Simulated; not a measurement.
# C₂H₃FS₂: one molecule under many settings

Aim: run C₂H₃FS₂ under a spread of inputs, and see what each costs and gives.

Method: the settings change from run to run; program: unnamed code, Gaussian basis.

## Step 1: The molecule

An earlier PBE0-D4 in a triple-zeta def2 set relaxation fixed the geometry.

SMILES `FCC(=S)S`, 8 atoms, charge 0, spin multiplicity 1.

Atoms are counted from 1 here; the program's logs count them from 0.

Bond lengths: F1–C2 1.379 Å, C2–C3 1.508 Å, C2–H6 1.093 Å, C2–H7 1.092 Å, C3–S4 1.624 Å, C3–S5 1.720 Å, S5–H8 1.347 Å. Angles: F1–C2–C3 114.2°, F1–C2–H6 108.3°, F1–C2–H7 108.3°, C3–C2–H6 108.4°, C3–C2–H7 108.4°, H6–C2–H7 109.2°, C2–C3–S4 119.0°, C2–C3–S5 119.1°, S4–C3–S5 121.9°, C3–S5–H8 97.4°.

Coordinates:

```xyz
8
charge 0, multiplicity 1
F     0.1947   -0.2844    1.5888
C     0.6782    0.2600    0.4175
C    -0.2129    0.0435   -0.7796
S     0.2543    0.6222   -2.2230
S    -1.6951   -0.8047   -0.5764
H     0.8011    1.3357    0.5650
H     1.6525   -0.1873    0.2077
H    -1.5807   -1.0421    0.7443
```

## Step 2: RPBE/cc-pVDZ

Options: charge -1, multiplicity 2, D4 dispersion.

File in.yaml:

```yaml
crystal:
  periodic: [false, false, false]
  atoms:
    - {symbol: F, position_ang: [0.194699, -0.284423, 1.588757]}
    - {symbol: C, position_ang: [0.678163, 0.260047, 0.417541]}
    - {symbol: C, position_ang: [-0.212921, 0.043481, -0.779568]}
    - {symbol: S, position_ang: [0.254348, 0.622210, -2.223047]}
    - {symbol: S, position_ang: [-1.695053, -0.804708, -0.576438]}
    - {symbol: H, position_ang: [0.801102, 1.335671, 0.564961]}
    - {symbol: H, position_ang: [1.652455, -0.187308, 0.207715]}
    - {symbol: H, position_ang: [-1.580693, -1.042070, 0.744279]}
basis:
  gaussian: {orbitals: cc-pVDZ}
total_charge: -1
magnetization: {spin_polarized: true, initial_magnetization: 1}
hamiltonian: {xc: {name: RPBE}, dispersion: d4}
output: {forces: true}
```

Started as:

```console
$ dft run in.yaml --threads 2 --pin off --events-out ev --progress --plain --max-ram 4352MiB
```

Standard output:

```text
Functional definition: RPBE
  name "RPBE"
  cite "Hammer, Hansen & Nørskov, Phys. Rev. B 59, 7413 (1999) doi:10.1103/PhysRevB.59.7413"
  cite "Perdew, Burke & Ernzerhof, Phys. Rev. Lett. 77, 3865 (1996) doi:10.1103/PhysRevLett.77.3865"
  parameter kappa = 0.804
  parameter beta = 0.06672455060314922
  exchange = rpbe_x(kappa = kappa, mu = beta*pi^2/3)
  correlation = pbe_c(beta = beta)
1172 factors; their error is unknown
mean field evaluation 1: about -26504.7679 eV, gradient 2.6e1 eV
mean field evaluation 2: about -26488.2789 eV, gradient 5.7e1 eV
mean field evaluation 4: about -26507.9187 eV, gradient 4.1e0 eV
mean field evaluation 8: about -26507.9804 eV, gradient 2.8e-1 eV
mean field evaluation 16: about -26507.9291 eV, gradient 2.4e-4 eV
mean field -26507.92911104 eV, -974.1484271111 hartree, gradient 2.3e-5 eV, S^2 0.752541; 0 other end points of the search recorded, 0 dependent functions left out
the calculation of the forces begins
reference -26507.92913896 eV, -974.1484281371 hartree; 29, 28 occupied and 64, 65 virtual orbitals, 1172 factors
Total energy: -26508.79298882 eV, -974.1801740337 hartree
Atom 0 at     0.194699    -0.284423     1.588757 Å, force    -0.424682    -0.640445     1.723486 eV/Å
Atom 1 at     0.678163     0.260047     0.417541 Å, force    -0.679432     0.012932    -1.631187 eV/Å
Atom 2 at    -0.212921     0.043481    -0.779568 Å, force     0.654181    -0.302618     2.753896 eV/Å
Atom 3 at     0.254348     0.622210    -2.223047 Å, force     1.110793     1.369389    -3.387105 eV/Å
Atom 4 at    -1.695053    -0.804708    -0.576438 Å, force    -1.927047    -0.950291    -0.353824 eV/Å
Atom 5 at     0.801102     1.335671     0.564961 Å, force     0.325306     0.975831     0.277821 eV/Å
Atom 6 at     1.652455    -0.187308     0.207715 Å, force     1.012226    -0.275395    -0.035451 eV/Å
Atom 7 at    -1.580693    -1.042070     0.744279 Å, force    -0.071344    -0.189404     0.652363 eV/Å
Dipole moment:    -0.056166    -0.224182     0.861269 e Å
```

Run time: 2.8 s. Hardware: 2 threads of Arm Neoverse V2, shared host.

Largest force 3.819 eV/Å, ⟨S²⟩ 0.753.

## Step 3: PBEsol/def2-mTZVP

This run has multiplicity 3, D3(BJ) dispersion.

Edit in.yaml of step 2 so:

```diff
@@ -12,6 +12,4 @@
 basis:
-  gaussian: {orbitals: cc-pVDZ}
-total_charge: -1
-magnetization: {spin_polarized: true, initial_magnetization: 1}
-hamiltonian: {xc: {name: RPBE}, dispersion: d4}
-output: {forces: true}
+  gaussian: {orbitals: def2-mTZVP}
+magnetization: {spin_polarized: true, initial_magnetization: 2}
+hamiltonian: {xc: {name: PBEsol}, dispersion: d3bj}
```

Launched as before.

Standard output:

```text
Functional definition: PBEsol
  name "PBEsol"
  cite "Perdew et al., Phys. Rev. Lett. 100, 136406 (2008) doi:10.1103/PhysRevLett.100.136406"
  cite "Perdew, Burke & Ernzerhof, Phys. Rev. Lett. 77, 3865 (1996) doi:10.1103/PhysRevLett.77.3865"
  parent pbesol
  exchange = pbesol_x
  correlation = pbesol_c
1095 factors; their error is unknown
mean field evaluation 1: about -26434.6289 eV, gradient 4.3e1 eV
mean field evaluation 2: about -26383.9624 eV, gradient 9.4e1 eV
mean field evaluation 4: about -26440.2051 eV, gradient 2.2e1 eV
mean field evaluation 8: about -26443.3846 eV, gradient 5.2e-1 eV
mean field evaluation 16: about -26443.3372 eV, gradient 2.9e-2 eV
mean field evaluation 32: about -26443.3375 eV, gradient 2.5e-5 eV
mean field evaluation 64: about -26442.5485 eV, gradient 3.1e0 eV
mean field -26443.33746877 eV, -971.7747280394 hartree, gradient 9.2e-6 eV, S^2 2.003046; 4 other end points of the search recorded, 0 dependent functions left out
reference -26443.33750464 eV, -971.7747293576 hartree; 29, 27 occupied and 81, 83 virtual orbitals, 1095 factors
Total energy: -26443.42149926 eV, -971.7778161028 hartree
```

Wall time 12 s (2 threads of Arm Neoverse V2, shared host).

⟨S²⟩ 2.003.

## Step 4: rPW86-PBE/aug-cc-pVTZ

Options: atoms shaken by 0.03 Å, D3(BJ) with three-body dispersion.

File in.yaml:

```yaml
crystal:
  periodic: [false, false, false]
  atoms:
    - {symbol: F, position_ang: [0.212632, -0.292391, 1.558575]}
    - {symbol: C, position_ang: [0.660491, 0.196867, 0.419120]}
    - {symbol: C, position_ang: [-0.225357, 0.035829, -0.762602]}
    - {symbol: S, position_ang: [0.300146, 0.625032, -2.185420]}
    - {symbol: S, position_ang: [-1.671450, -0.810766, -0.598781]}
    - {symbol: H, position_ang: [0.813374, 1.384110, 0.517311]}
    - {symbol: H, position_ang: [1.613589, -0.173901, 0.183144]}
    - {symbol: H, position_ang: [-1.585283, -1.035554, 0.751865]}
basis:
  gaussian: {orbitals: aug-cc-pVTZ}
hamiltonian: {xc: {name: rPW86-PBE}, dispersion: d3bjatm}
output: {forces: true}
```

Same command.

Standard output:

```text
Functional definition: rPW86-PBE
  name "rPW86-PBE"
  cite "Murray, Lee & Langreth, J. Chem. Theory Comput. 5, 2754 (2009) doi:10.1021/ct900365q"
  cite "Perdew, Burke & Ernzerhof, Phys. Rev. Lett. 77, 3865 (1996) doi:10.1103/PhysRevLett.77.3865"
  parent pbe
  exchange = rpw86_x
  correlation = pbe_c
1466 factors; their error is unknown
mean field evaluation 1: about -26529.8746 eV, gradient 6.9e1 eV
mean field evaluation 2: about -26486.2044 eV, gradient 1.4e2 eV
mean field evaluation 4: about -26539.8151 eV, gradient 1.9e1 eV
mean field evaluation 8: about -26540.9267 eV, gradient 1.8e-1 eV
mean field evaluation 16: about -26540.8703 eV, gradient 5.4e-4 eV
mean field -26540.87033449 eV, -975.3589947444 hartree, gradient 2.1e-5 eV, S^2 0.000000; 0 other end points of the search recorded, 0 dependent functions left out
the calculation of the forces begins
reference -26540.87047826 eV, -975.3590000280 hartree; 28, 28 occupied and 279, 279 virtual orbitals, 1466 factors
Total energy: -26541.08633393 eV, -975.3669325774 hartree
Atom 0 at     0.212632    -0.292391     1.558575 Å, force    -0.990958    -1.274651     2.815611 eV/Å
Atom 1 at     0.660491     0.196867     0.419120 Å, force     0.420806     4.535894    -1.465548 eV/Å
Atom 2 at    -0.225357     0.035829    -0.762602 Å, force     0.661746     0.076915    -0.193690 eV/Å
Atom 3 at     0.300146     0.625032    -2.185420 Å, force     0.167397     0.373755    -1.039092 eV/Å
Atom 4 at    -1.671450    -0.810766    -0.598781 Å, force    -1.399271    -0.753644     0.396750 eV/Å
Atom 5 at     0.813374     1.384110     0.517311 Å, force    -0.277271    -2.143748     0.004337 eV/Å
Atom 6 at     1.613589    -0.173901     0.183144 Å, force     1.505774    -0.795859    -0.268641 eV/Å
Atom 7 at    -1.585283    -1.035554     0.751865 Å, force    -0.088221    -0.018663    -0.249727 eV/Å
Dipole moment:    -0.035228    -0.126758     0.417144 e Å
```

Run time: 20 s. Hardware: 2 threads of Arm Neoverse V2, shared host; peak memory 0.55 GiB.

Largest force 4.785 eV/Å, dipole 2.10 D.

## Step 5: r2SCAN/STO-3G

This run has multiplicity 3, relativity set to none, the search for lower states set to off.

File in.yaml:

```yaml
crystal:
  periodic: [false, false, false]
  atoms:
    - {symbol: F, position_ang: [0.194699, -0.284423, 1.588757]}
    - {symbol: C, position_ang: [0.678163, 0.260047, 0.417541]}
    - {symbol: C, position_ang: [-0.212921, 0.043481, -0.779568]}
    - {symbol: S, position_ang: [0.254348, 0.622210, -2.223047]}
    - {symbol: S, position_ang: [-1.695053, -0.804708, -0.576438]}
    - {symbol: H, position_ang: [0.801102, 1.335671, 0.564961]}
    - {symbol: H, position_ang: [1.652455, -0.187308, 0.207715]}
    - {symbol: H, position_ang: [-1.580693, -1.042070, 0.744279]}
basis:
  gaussian: {orbitals: STO-3G}
magnetization: {spin_polarized: true, initial_magnetization: 2}
hamiltonian: {xc: {name: r2SCAN}, pseudopotentials: {relativity: none}}
scf: {lower_state_search: off}
output: {forces: true}
```

Same command.

Standard output:

```text
Functional definition: r2SCAN
  name "r2SCAN"
  cite "Furness, Kaplan, Ning, Perdew & Sun, J. Phys. Chem. Lett. 11, 8208 (2020) doi:10.1021/acs.jpclett.0c02405"
  cite "Furness, Kaplan, Ning, Perdew & Sun, J. Phys. Chem. Lett. 11, 9248 (2020) doi:10.1021/acs.jpclett.0c03077"
  parent r2scan
  parameter k0 = 0.174
  parameter k1 = 0.065
  parameter a1 = 4.9479
  exchange = r2scan_x(k0 = k0, k1 = k1, a1 = a1)
  correlation = r2scan_c
these checks for a lower state are left out or cut short: stability, starts, cluster_reference, orbital_swaps, neighbouring_geometries, increment
449 factors; integrals over basis functions are off by at most 4.8e-5 eV
mean field evaluation 1: about -26198.8540 eV, gradient 9.0e0 eV
mean field evaluation 2: about -26198.8455 eV, gradient 9.8e0 eV
mean field evaluation 4: about -26199.3979 eV, gradient 6.9e-1 eV
mean field evaluation 8: about -26199.3234 eV, gradient 2.0e-2 eV
mean field evaluation 16: about -26199.3234 eV, gradient 1.3e-5 eV
mean field -26199.32341897 eV, -962.8073771078 hartree, gradient 8.3e-6 eV, S^2 2.002394; 0 other end points of the search recorded, 0 dependent functions left out
the calculation of the forces begins
reference -26199.32342416 eV, -962.8073772986 hartree; 29, 27 occupied and 7, 9 virtual orbitals, 449 factors
Total energy: -26199.32342416 eV, -962.8073772986 hartree
Atom 0 at     0.194699    -0.284423     1.588757 Å, force    -0.895352    -0.786339     1.228296 eV/Å
Atom 1 at     0.678163     0.260047     0.417541 Å, force     0.089733     0.088683    -0.110866 eV/Å
Atom 2 at    -0.212921     0.043481    -0.779568 Å, force    -0.727862    -1.136406     3.177128 eV/Å
Atom 3 at     0.254348     0.622210    -2.223047 Å, force     1.415489     1.746635    -4.349724 eV/Å
Atom 4 at    -1.695053    -0.804708    -0.576438 Å, force    -2.409593    -1.140743    -0.694478 eV/Å
Atom 5 at     0.801102     1.335671     0.564961 Å, force     0.559636     1.253930     0.221199 eV/Å
Atom 6 at     1.652455    -0.187308     0.207715 Å, force     1.367073    -0.198186    -0.132435 eV/Å
Atom 7 at    -1.580693    -1.042070     0.744279 Å, force     0.600876     0.172426     0.660878 eV/Å
Dipole moment:     0.120907     0.053015     0.066229 e Å
Checks for a lower state left out: stability, starts, cluster_reference, orbital_swaps, neighbouring_geometries, increment
```

It took 1.9 s on 2 threads of Arm Neoverse V2, shared host.

Largest force 4.896 eV/Å, dipole 0.71 D, ⟨S²⟩ 2.002.

[end of part 1 of 2]
